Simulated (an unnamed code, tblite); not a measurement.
TlGaTe₂ (I4/mcm, No. 140), band gap

Reference value: 0.84 eV (measured, temperature not stated, no zero-point or thermal correction, thermal gap, our sources range from 0.84 to 1.20; as tabulated in arXiv:0804.1639).

```csv
level (code),value (eV),cell (Å³/atom),difference (eV)
GFN1-xTB (tblite),0.95,29.27,+0.11
GFN2-xTB (tblite),1.51,30.78,+0.67
PBEsol+SOC (unnamed code),0.18 (indirect),30.48,-0.66
HSE06+SOC (unnamed code),0.69 (on the mesh),30.48,-0.15
```

Leaving aside GFN1-xTB (doubt noted below), GFN2-xTB (doubt noted below): The levels aren't ranked against this reference (sources at odds).

Semilocal Kohn–Sham gaps run low as a rule, and all computed gaps are for a static lattice, while measured ones hold electron–phonon shifts unless said otherwise. Spin–orbit coupling is included only where a level's name says +SOC; with heavier elements it mostly lowers gaps and can invert bands.  GFN1-xTB, GFN2-xTB, HSE06+SOC (4×4×4 mesh): the gap is read on the k mesh or supercell of the run alone and can be too large. GFN1-xTB, GFN2-xTB: the method was fitted mainly to molecules. Values are at the level's own relaxed cell; PBEsol+SOC at the measured cell; HSE06+SOC at the measured cell. Cutoffs and k meshes differ between the levels. The unnamed code's density-functional and Hartree–Fock values are scalar-relativistic unless marked +SOC, with PAW data made under PBE.

Differences are worked out from the printed values.

The unnamed code is a first-principles code.
